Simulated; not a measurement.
**AlH3F (doublet): PBE, r2SCAN, PBE0 over a scan of the distance Al1–H4 along a hydrogen transfer, cc-pVDZ**

Aim: run AlH3F (doublet) with these functionals over a scan of the distance Al1–H4 along a hydrogen transfer, and hold them against the top wave-function level at the same points.

The runs use an electronic-structure code, Gaussian basis; cc-pVDZ, all electrons in the functionals.

The runs, in order: PBE, r2SCAN, PBE0, at 1.475 Å; 1.586 Å; 1.688 Å; 1.790 Å; 1.892 Å; 1.994 Å; 2.096 Å; 2.198 Å; 2.300 Å.

17 further runs of the same task are left out: 9 for a known fault of the program, 1 for a mislabelled method, 7 that didn't finish.

**1. The system**

The geometry derives from fragments relaxed apart (PBE0/def2-TZVP) and kept rigid, so it is no stationary point. A hydrogen atom is moved between rigid fragments.

5 atoms, charge 0, spin multiplicity 2.

Atoms are counted from 1 here; the program's logs count them from 0.

Bond lengths: Al1–H2 1.586 Å, Al1–H3 1.586 Å, Al1–H4 1.586 Å. Angles: H2–Al1–H3 120.0°, H2–Al1–H4 120.0°, H3–Al1–H4 120.0°.

No dispersion term is added.

The geometry shown and the zero of energy belong to the point 1.586 Å. The yardstick, UCCSDT(Q), and other wave-function levels (R restricted, U unrestricted, valence and pair active spaces) come from earlier runs.

**2. PBE, 1.475 Å**

Input file in.yaml:

```yaml
crystal:
  periodic: [false, false, false]
  atoms:
    - {symbol: Al, position_ang: [-1.238337, 0.000000, 0.000000]}
    - {symbol: H, position_ang: [-2.031261, 1.373384, 0.000000]}
    - {symbol: H, position_ang: [-2.031260, -1.373384, 0.000000]}
    - {symbol: H, position_ang: [0.236663, 0.000000, 0.000000]}
    - {symbol: F, position_ang: [1.961663, 0.000000, 0.000000]}
basis:
  gaussian: {orbitals: cc-pVDZ}
magnetization: {spin_polarized: true, initial_magnetization: 1}
hamiltonian: {xc: {name: PBE}}
output: {orbitals: {seedname: orbitals}}
```

Launch:

```sh
dft run in.yaml --threads 1 --pin off --events-out ev --progress --plain --max-ram 2393MiB
```

The log of the run, shortened:

```text
Functional definition: PBE
  name "PBE"
  cite "Perdew, Burke & Ernzerhof, Phys. Rev. Lett. 77, 3865 (1996) doi:10.1103/PhysRevLett.77.3865"
  parent pbe
[...]
563 factors; their error is unknown
[...]
mean field -9352.19231768 eV, -343.6867285311 hartree, gradient 3.7e-5 eV, S^2 0.751601; 7 other end points of the search recorded, 0 dependent functions left out
reference -9352.19235523 eV, -343.6867299110 hartree; 13, 12 occupied and 34, 35 virtual orbitals, 563 factors
Total energy: -9352.19235523 eV, -343.6867299110 hartree
```

It took 4.3 s on 1 thread of Arm Neoverse V1, shared host.

From the report: ⟨S²⟩ of the determinant 0.752 (pure doublet: 0.75).

**3. PBE, 1.586 Å**

Input file in.yaml:

```yaml
crystal:
  periodic: [false, false, false]
  atoms:
    - {symbol: Al, position_ang: [-1.240617, 0.000000, 0.000000]}
    - {symbol: H, position_ang: [-2.033540, 1.373384, 0.000000]}
    - {symbol: H, position_ang: [-2.033540, -1.373384, 0.000000]}
    - {symbol: H, position_ang: [0.345231, 0.000000, 0.000000]}
    - {symbol: F, position_ang: [1.959383, 0.000000, 0.000000]}
basis:
  gaussian: {orbitals: cc-pVDZ}
magnetization: {spin_polarized: true, initial_magnetization: 1}
hamiltonian: {xc: {name: PBE}}
output: {orbitals: {seedname: orbitals}}
```

Same command.

The log of the run, shortened:

```text
Functional definition: PBE
  name "PBE"
  cite "Perdew, Burke & Ernzerhof, Phys. Rev. Lett. 77, 3865 (1996) doi:10.1103/PhysRevLett.77.3865"
  parent pbe
[...]
563 factors; their error is unknown
[...]
mean field -9352.49455879 eV, -343.6978356869 hartree, gradient 3.5e-5 eV, S^2 0.751900; 7 other end points of the search recorded, 0 dependent functions left out
reference -9352.49459630 eV, -343.6978370654 hartree; 13, 12 occupied and 34, 35 virtual orbitals, 563 factors
Total energy: -9352.49459630 eV, -343.6978370654 hartree
```

It took 3.9 s on 1 thread of Arm Neoverse V1, shared host.

From the report: ⟨S²⟩ of the determinant 0.752 (pure doublet: 0.75).

**4. PBE, 1.688 Å**

Input file in.yaml:

```yaml
crystal:
  periodic: [false, false, false]
  atoms:
    - {symbol: Al, position_ang: [-1.242718, 0.000000, 0.000000]}
    - {symbol: H, position_ang: [-2.035642, 1.373384, 0.000000]}
    - {symbol: H, position_ang: [-2.035642, -1.373384, 0.000000]}
    - {symbol: H, position_ang: [0.445282, 0.000000, 0.000000]}
    - {symbol: F, position_ang: [1.957282, 0.000000, 0.000000]}
basis:
  gaussian: {orbitals: cc-pVDZ}
magnetization: {spin_polarized: true, initial_magnetization: 1}
hamiltonian: {xc: {name: PBE}}
output: {orbitals: {seedname: orbitals}}
```

Same command.

The log of the run, shortened:

```text
Functional definition: PBE
  name "PBE"
  cite "Perdew, Burke & Ernzerhof, Phys. Rev. Lett. 77, 3865 (1996) doi:10.1103/PhysRevLett.77.3865"
  parent pbe
[...]
563 factors; their error is unknown
[...]
mean field -9352.68427139 eV, -343.7048074963 hartree, gradient 3.1e-5 eV, S^2 0.752236; 7 other end points of the search recorded, 0 dependent functions left out
reference -9352.68430888 eV, -343.7048088744 hartree; 13, 12 occupied and 34, 35 virtual orbitals, 563 factors
Total energy: -9352.68430888 eV, -343.7048088744 hartree
```

It took 3.8 s on 1 thread of Arm Neoverse V1, shared host.

From the report: ⟨S²⟩ of the determinant 0.752 (pure doublet: 0.75).

From 1.586 Å: -18.3 kJ/mol.

**5. PBE, 1.790 Å**

Input file in.yaml:

```yaml
crystal:
  periodic: [false, false, false]
  atoms:
    - {symbol: Al, position_ang: [-1.244816, 0.000000, 0.000000]}
    - {symbol: H, position_ang: [-2.037740, 1.373384, 0.000000]}
    - {symbol: H, position_ang: [-2.037740, -1.373384, 0.000000]}
    - {symbol: H, position_ang: [0.545184, 0.000000, 0.000000]}
    - {symbol: F, position_ang: [1.955184, 0.000000, 0.000000]}
basis:
  gaussian: {orbitals: cc-pVDZ}
magnetization: {spin_polarized: true, initial_magnetization: 1}
hamiltonian: {xc: {name: PBE}}
output: {orbitals: {seedname: orbitals}}
```

Launched as before.

The log of the run, shortened:

```text
Functional definition: PBE
  name "PBE"
  cite "Perdew, Burke & Ernzerhof, Phys. Rev. Lett. 77, 3865 (1996) doi:10.1103/PhysRevLett.77.3865"
  parent pbe
[...]
563 factors; their error is unknown
[...]
mean field -9352.85939191 eV, -343.7112430571 hartree, gradient 4.7e-5 eV, S^2 0.752414; 6 other end points of the search recorded, 0 dependent functions left out
reference -9352.85942951 eV, -343.7112444387 hartree; 13, 12 occupied and 34, 35 virtual orbitals, 563 factors
Total energy: -9352.85942951 eV, -343.7112444387 hartree
```

Run time: 4 s. Hardware: 1 thread of Arm Neoverse V1, shared host.

From the report: ⟨S²⟩ of the determinant 0.752 (pure doublet: 0.75).

From 1.586 Å: -35.2 kJ/mol.

**6. PBE, 1.892 Å**

Input file in.yaml:

```yaml
crystal:
  periodic: [false, false, false]
  atoms:
    - {symbol: Al, position_ang: [-1.246914, 0.000000, 0.000000]}
    - {symbol: H, position_ang: [-2.039838, 1.373384, 0.000000]}
    - {symbol: H, position_ang: [-2.039838, -1.373384, 0.000000]}
    - {symbol: H, position_ang: [0.645086, 0.000000, 0.000000]}
    - {symbol: F, position_ang: [1.953086, 0.000000, 0.000000]}
basis:
  gaussian: {orbitals: cc-pVDZ}
magnetization: {spin_polarized: true, initial_magnetization: 1}
hamiltonian: {xc: {name: PBE}}
output: {orbitals: {seedname: orbitals}}
```

The command is unchanged.

The log of the run, shortened:

```text
Functional definition: PBE
  name "PBE"
  cite "Perdew, Burke & Ernzerhof, Phys. Rev. Lett. 77, 3865 (1996) doi:10.1103/PhysRevLett.77.3865"
  parent pbe
[...]
563 factors; their error is unknown
[...]
mean field -9353.07354835 eV, -343.7191131610 hartree, gradient 2.8e-5 eV, S^2 0.752177; 6 other end points of the search recorded, 0 dependent functions left out
reference -9353.07358623 eV, -343.7191145530 hartree; 13, 12 occupied and 34, 35 virtual orbitals, 563 factors
Total energy: -9353.07358623 eV, -343.7191145530 hartree
```

It took 3.7 s on 1 thread of Arm Neoverse V1, shared host.

From the report: ⟨S²⟩ of the determinant 0.752 (pure doublet: 0.75).

From 1.586 Å: -55.9 kJ/mol.

**7. PBE, 1.994 Å**

Input file in.yaml:

```yaml
crystal:
  periodic: [false, false, false]
  atoms:
    - {symbol: Al, position_ang: [-1.249012, 0.000000, 0.000000]}
    - {symbol: H, position_ang: [-2.041936, 1.373384, 0.000000]}
    - {symbol: H, position_ang: [-2.041936, -1.373384, 0.000000]}
    - {symbol: H, position_ang: [0.744988, 0.000000, 0.000000]}
    - {symbol: F, position_ang: [1.950988, 0.000000, 0.000000]}
basis:
  gaussian: {orbitals: cc-pVDZ}
magnetization: {spin_polarized: true, initial_magnetization: 1}
hamiltonian: {xc: {name: PBE}}
output: {orbitals: {seedname: orbitals}}
```

The command is unchanged.

The log of the run, shortened:

```text
Functional definition: PBE
  name "PBE"
  cite "Perdew, Burke & Ernzerhof, Phys. Rev. Lett. 77, 3865 (1996) doi:10.1103/PhysRevLett.77.3865"
  parent pbe
[...]
563 factors; their error is unknown
[...]
mean field -9353.34878057 eV, -343.7292277584 hartree, gradient 4.4e-5 eV, S^2 0.751680; 0 other end points of the search recorded, 0 dependent functions left out
reference -9353.34881890 eV, -343.7292291670 hartree; 13, 12 occupied and 34, 35 virtual orbitals, 563 factors
Total energy: -9353.34881890 eV, -343.7292291670 hartree
```

Wall time 1.2 s (1 thread of Arm Neoverse V1, shared host).

From the report: ⟨S²⟩ of the determinant 0.752 (pure doublet: 0.75).

From 1.586 Å: -82.4 kJ/mol.

**8. PBE, 2.096 Å**

Input file in.yaml:

```yaml
crystal:
  periodic: [false, false, false]
  atoms:
    - {symbol: Al, position_ang: [-1.251110, 0.000000, 0.000000]}
    - {symbol: H, position_ang: [-2.044034, 1.373384, 0.000000]}
    - {symbol: H, position_ang: [-2.044034, -1.373384, 0.000000]}
    - {symbol: H, position_ang: [0.844890, 0.000000, 0.000000]}
    - {symbol: F, position_ang: [1.948890, 0.000000, 0.000000]}
basis:
  gaussian: {orbitals: cc-pVDZ}
magnetization: {spin_polarized: true, initial_magnetization: 1}
hamiltonian: {xc: {name: PBE}}
output: {orbitals: {seedname: orbitals}}
```

Same command.

The log of the run, shortened:

```text
Functional definition: PBE
  name "PBE"
  cite "Perdew, Burke & Ernzerhof, Phys. Rev. Lett. 77, 3865 (1996) doi:10.1103/PhysRevLett.77.3865"
  parent pbe
[...]
563 factors; their error is unknown
[...]
mean field -9353.65499942 eV, -343.7404810937 hartree, gradient 3.6e-5 eV, S^2 0.751326; 0 other end points of the search recorded, 0 dependent functions left out
reference -9353.65503829 eV, -343.7404825219 hartree; 13, 12 occupied and 34, 35 virtual orbitals, 563 factors
Total energy: -9353.65503829 eV, -343.7404825219 hartree
```

Wall time 1.2 s (1 thread of Arm Neoverse V1, shared host).

From the report: ⟨S²⟩ of the determinant 0.751 (pure doublet: 0.75).

From 1.586 Å: -112.0 kJ/mol.

**9. PBE, 2.198 Å**

Input file in.yaml:

```yaml
crystal:
  periodic: [false, false, false]
  atoms:
    - {symbol: Al, position_ang: [-1.253208, 0.000000, 0.000000]}
    - {symbol: H, position_ang: [-2.046132, 1.373384, 0.000000]}
    - {symbol: H, position_ang: [-2.046132, -1.373384, 0.000000]}
    - {symbol: H, position_ang: [0.944792, 0.000000, 0.000000]}
    - {symbol: F, position_ang: [1.946792, 0.000000, 0.000000]}
basis:
  gaussian: {orbitals: cc-pVDZ}
magnetization: {spin_polarized: true, initial_magnetization: 1}
hamiltonian: {xc: {name: PBE}}
output: {orbitals: {seedname: orbitals}}
```

Same command.

The log of the run, shortened:

```text
Functional definition: PBE
  name "PBE"
  cite "Perdew, Burke & Ernzerhof, Phys. Rev. Lett. 77, 3865 (1996) doi:10.1103/PhysRevLett.77.3865"
  parent pbe
[...]
563 factors; their error is unknown
[...]
mean field -9353.89100834 eV, -343.7491542615 hartree, gradient 1.4e-5 eV, S^2 0.751190; 0 other end points of the search recorded, 0 dependent functions left out
reference -9353.89104772 eV, -343.7491557086 hartree; 13, 12 occupied and 34, 35 virtual orbitals, 563 factors
Total energy: -9353.89104772 eV, -343.7491557086 hartree
```

Run time: 1.2 s. Hardware: 1 thread of Arm Neoverse V1, shared host.

From the report: ⟨S²⟩ of the determinant 0.751 (pure doublet: 0.75).

From 1.586 Å: -134.7 kJ/mol.

**10. PBE, 2.300 Å**

Input file in.yaml:

```yaml
crystal:
  periodic: [false, false, false]
  atoms:
    - {symbol: Al, position_ang: [-1.255306, 0.000000, 0.000000]}
    - {symbol: H, position_ang: [-2.048230, 1.373384, 0.000000]}
    - {symbol: H, position_ang: [-2.048230, -1.373384, 0.000000]}
    - {symbol: H, position_ang: [1.044694, 0.000000, 0.000000]}
    - {symbol: F, position_ang: [1.944694, 0.000000, 0.000000]}
basis:
  gaussian: {orbitals: cc-pVDZ}
magnetization: {spin_polarized: true, initial_magnetization: 1}
hamiltonian: {xc: {name: PBE}}
output: {orbitals: {seedname: orbitals}}
```

Same command.

The log of the run, shortened:

```text
Functional definition: PBE
  name "PBE"
  cite "Perdew, Burke & Ernzerhof, Phys. Rev. Lett. 77, 3865 (1996) doi:10.1103/PhysRevLett.77.3865"
  parent pbe
[...]
563 factors; their error is unknown
[...]
mean field -9353.84546367 eV, -343.7474805258 hartree, gradient 1.1e-5 eV, S^2 0.751149; 0 other end points of the search recorded, 0 dependent functions left out
reference -9353.84550348 eV, -343.7474819888 hartree; 13, 12 occupied and 34, 35 virtual orbitals, 563 factors
Total energy: -9353.84550348 eV, -343.7474819888 hartree
```

Wall time 1 s (1 thread of Arm Neoverse V1, shared host).

From the report: ⟨S²⟩ of the determinant 0.751 (pure doublet: 0.75).

From 1.586 Å: -130.3 kJ/mol.

**11. r2SCAN, 1.475 Å**

Input file in.yaml:

```yaml
crystal:
  periodic: [false, false, false]
  atoms:
    - {symbol: Al, position_ang: [-1.238337, 0.000000, 0.000000]}
    - {symbol: H, position_ang: [-2.031261, 1.373384, 0.000000]}
    - {symbol: H, position_ang: [-2.031260, -1.373384, 0.000000]}
    - {symbol: H, position_ang: [0.236663, 0.000000, 0.000000]}
    - {symbol: F, position_ang: [1.961663, 0.000000, 0.000000]}
basis:
  gaussian: {orbitals: cc-pVDZ}
magnetization: {spin_polarized: true, initial_magnetization: 1}
hamiltonian: {xc: {name: r2SCAN}}
output: {forces: true}
```

Launched as before.

The log of the run:

```text
Functional definition: r2SCAN
  name "r2SCAN"
  cite "Furness, Kaplan, Ning, Perdew & Sun, J. Phys. Chem. Lett. 11, 8208 (2020) doi:10.1021/acs.jpclett.0c02405"
  cite "Furness, Kaplan, Ning, Perdew & Sun, J. Phys. Chem. Lett. 11, 9248 (2020) doi:10.1021/acs.jpclett.0c03077"
  parent r2scan
  parameter k0 = 0.174
  parameter k1 = 0.065
  parameter a1 = 4.9479
  exchange = r2scan_x(k0 = k0, k1 = k1, a1 = a1)
  correlation = r2scan_c
563 factors; their error is unknown
mean field evaluation 1: about -9354.8538 eV, gradient 2.1e1 eV
mean field evaluation 2: about -9282.5514 eV, gradient 9.5e1 eV
mean field evaluation 4: about -9356.7044 eV, gradient 6.0e0 eV
mean field evaluation 8: about -9356.8899 eV, gradient 1.5e-1 eV
mean field evaluation 16: about -9356.8596 eV, gradient 1.2e-4 eV
mean field -9356.85961730 eV, -343.8582486285 hartree, gradient 2.4e-5 eV, S^2 0.753910; 1 other end points of the search recorded, 0 dependent functions left out
the calculation of the forces begins
reference -9356.85963172 eV, -343.8582491583 hartree; 13, 12 occupied and 34, 35 virtual orbitals, 563 factors
Total energy: -9356.85963172 eV, -343.8582491583 hartree
Atom 0 at    -1.238337     0.000000     0.000000 Å, force    -2.398818    -0.000000    -0.000000 eV/Å
Atom 1 at    -2.031261     1.373384     0.000000 Å, force     0.065600     0.122472     0.000000 eV/Å
Atom 2 at    -2.031260    -1.373384     0.000000 Å, force     0.065600    -0.122472     0.000000 eV/Å
Atom 3 at     0.236663     0.000000     0.000000 Å, force     3.104897     0.000000    -0.000000 eV/Å
Atom 4 at     1.961663     0.000000     0.000000 Å, force    -0.837278    -0.000000     0.000000 eV/Å
Dipole moment:    -0.471970    -0.000000    -0.000000 e Å
```

It took 3.6 s on 1 thread of Arm Neoverse V1, shared host.

From the report: ⟨S²⟩ of the determinant 0.754 (pure doublet: 0.75).

**12. r2SCAN, 1.586 Å**

Input file in.yaml:

```yaml
crystal:
  periodic: [false, false, false]
  atoms:
    - {symbol: Al, position_ang: [-1.240617, 0.000000, 0.000000]}
    - {symbol: H, position_ang: [-2.033540, 1.373384, 0.000000]}
    - {symbol: H, position_ang: [-2.033540, -1.373384, 0.000000]}
    - {symbol: H, position_ang: [0.345231, 0.000000, 0.000000]}
    - {symbol: F, position_ang: [1.959383, 0.000000, 0.000000]}
basis:
  gaussian: {orbitals: cc-pVDZ}
magnetization: {spin_polarized: true, initial_magnetization: 1}
hamiltonian: {xc: {name: r2SCAN}}
```

The command is unchanged.

The log of the run, shortened:

```text
Functional definition: r2SCAN
  name "r2SCAN"
  cite "Furness, Kaplan, Ning, Perdew & Sun, J. Phys. Chem. Lett. 11, 8208 (2020) doi:10.1021/acs.jpclett.0c02405"
  cite "Furness, Kaplan, Ning, Perdew & Sun, J. Phys. Chem. Lett. 11, 9248 (2020) doi:10.1021/acs.jpclett.0c03077"
  parent r2scan
[...]
563 factors; their error is unknown
[...]
mean field -9357.12137839 eV, -343.8678681710 hartree, gradient 2.4e-5 eV, S^2 0.754963; 1 other end points of the search recorded, 0 dependent functions left out
reference -9357.12139288 eV, -343.8678687036 hartree; 13, 12 occupied and 34, 35 virtual orbitals, 563 factors
Total energy: -9357.12139288 eV, -343.8678687036 hartree
```

Run time: 2.9 s. Hardware: 1 thread of Arm Neoverse V1, shared host.

From the report: ⟨S²⟩ of the determinant 0.755 (pure doublet: 0.75).

**13. r2SCAN, 1.688 Å**

Input file in.yaml:

```yaml
crystal:
  periodic: [false, false, false]
  atoms:
    - {symbol: Al, position_ang: [-1.242718, 0.000000, 0.000000]}
    - {symbol: H, position_ang: [-2.035642, 1.373384, 0.000000]}
    - {symbol: H, position_ang: [-2.035642, -1.373384, 0.000000]}
    - {symbol: H, position_ang: [0.445282, 0.000000, 0.000000]}
    - {symbol: F, position_ang: [1.957282, 0.000000, 0.000000]}
basis:
  gaussian: {orbitals: cc-pVDZ}
magnetization: {spin_polarized: true, initial_magnetization: 1}
hamiltonian: {xc: {name: r2SCAN}}
output: {forces: true}
```

Launched as before.

The log of the run:

```text
Functional definition: r2SCAN
  name "r2SCAN"
  cite "Furness, Kaplan, Ning, Perdew & Sun, J. Phys. Chem. Lett. 11, 8208 (2020) doi:10.1021/acs.jpclett.0c02405"
  cite "Furness, Kaplan, Ning, Perdew & Sun, J. Phys. Chem. Lett. 11, 9248 (2020) doi:10.1021/acs.jpclett.0c03077"
  parent r2scan
  parameter k0 = 0.174
  parameter k1 = 0.065
  parameter a1 = 4.9479
  exchange = r2scan_x(k0 = k0, k1 = k1, a1 = a1)
  correlation = r2scan_c
563 factors; their error is unknown
mean field evaluation 1: about -9354.8652 eV, gradient 2.4e1 eV
mean field evaluation 2: about -9239.3836 eV, gradient 1.3e2 eV
mean field evaluation 4: about -9357.0479 eV, gradient 7.0e0 eV
mean field evaluation 8: about -9357.2772 eV, gradient 8.9e-2 eV
mean field evaluation 16: about -9356.1556 eV, gradient 9.5e0 eV
mean field -9357.27724683 eV, -343.8735962307 hartree, gradient 3.2e-5 eV, S^2 0.756169; 1 other end points of the search recorded, 0 dependent functions left out
the calculation of the forces begins
reference -9357.27726140 eV, -343.8735967662 hartree; 13, 12 occupied and 34, 35 virtual orbitals, 563 factors
Total energy: -9357.27726140 eV, -343.8735967662 hartree
Atom 0 at    -1.242718     0.000000     0.000000 Å, force    -0.080711     0.000000     0.000000 eV/Å
Atom 1 at    -2.035642     1.373384     0.000000 Å, force     0.125981     0.130108    -0.000000 eV/Å
Atom 2 at    -2.035642    -1.373384     0.000000 Å, force     0.125981    -0.130108    -0.000000 eV/Å
Atom 3 at     0.445282     0.000000     0.000000 Å, force     1.385095     0.000000    -0.000000 eV/Å
Atom 4 at     1.957282     0.000000     0.000000 Å, force    -1.556346     0.000000     0.000000 eV/Å
Dipole moment:    -0.640493    -0.000000    -0.000000 e Å
```

Run time: 3.2 s. Hardware: 1 thread of Arm Neoverse V1, shared host.

From the report: ⟨S²⟩ of the determinant 0.756 (pure doublet: 0.75).

From 1.586 Å: -15.0 kJ/mol.

**14. r2SCAN, 1.790 Å**

Input file in.yaml:

```yaml
crystal:
  periodic: [false, false, false]
  atoms:
    - {symbol: Al, position_ang: [-1.244816, 0.000000, 0.000000]}
    - {symbol: H, position_ang: [-2.037740, 1.373384, 0.000000]}
    - {symbol: H, position_ang: [-2.037740, -1.373384, 0.000000]}
    - {symbol: H, position_ang: [0.545184, 0.000000, 0.000000]}
    - {symbol: F, position_ang: [1.955184, 0.000000, 0.000000]}
basis:
  gaussian: {orbitals: cc-pVDZ}
magnetization: {spin_polarized: true, initial_magnetization: 1}
hamiltonian: {xc: {name: r2SCAN}}
output: {forces: true}
```

The command is unchanged.

The log of the run:

```text
Functional definition: r2SCAN
  name "r2SCAN"
  cite "Furness, Kaplan, Ning, Perdew & Sun, J. Phys. Chem. Lett. 11, 8208 (2020) doi:10.1021/acs.jpclett.0c02405"
  cite "Furness, Kaplan, Ning, Perdew & Sun, J. Phys. Chem. Lett. 11, 9248 (2020) doi:10.1021/acs.jpclett.0c03077"
  parent r2scan
  parameter k0 = 0.174
  parameter k1 = 0.065
  parameter a1 = 4.9479
  exchange = r2scan_x(k0 = k0, k1 = k1, a1 = a1)
  correlation = r2scan_c
563 factors; their error is unknown
mean field evaluation 1: about -9355.0228 eV, gradient 2.4e1 eV
mean field evaluation 2: about -9234.8053 eV, gradient 1.3e2 eV
mean field evaluation 4: about -9357.2141 eV, gradient 6.6e0 eV
mean field evaluation 8: about -9357.4265 eV, gradient 9.3e-2 eV
mean field evaluation 16: about -9357.4266 eV, gradient 4.2e-5 eV
mean field -9357.42662475 eV, -343.8790857681 hartree, gradient 4.2e-5 eV, S^2 0.756975; 0 other end points of the search recorded, 0 dependent functions left out
the calculation of the forces begins
reference -9357.42663942 eV, -343.8790863070 hartree; 13, 12 occupied and 34, 35 virtual orbitals, 563 factors
Total energy: -9357.42663942 eV, -343.8790863070 hartree
Atom 0 at    -1.244816     0.000000     0.000000 Å, force     0.260348    -0.000000     0.000000 eV/Å
Atom 1 at    -2.037740     1.373384     0.000000 Å, force     0.130655     0.142307    -0.000000 eV/Å
Atom 2 at    -2.037740    -1.373384     0.000000 Å, force     0.130655    -0.142307    -0.000000 eV/Å
Atom 3 at     0.545184     0.000000     0.000000 Å, force     1.644753     0.000000    -0.000000 eV/Å
Atom 4 at     1.955184     0.000000     0.000000 Å, force    -2.166411     0.000000    -0.000000 eV/Å
Dipole moment:    -0.688694     0.000000    -0.000000 e Å
```

Wall time 2.8 s (1 thread of Arm Neoverse V1, shared host).

From the report: ⟨S²⟩ of the determinant 0.757 (pure doublet: 0.75).

From 1.586 Å: -29.5 kJ/mol.

[end of part 1 of 3]
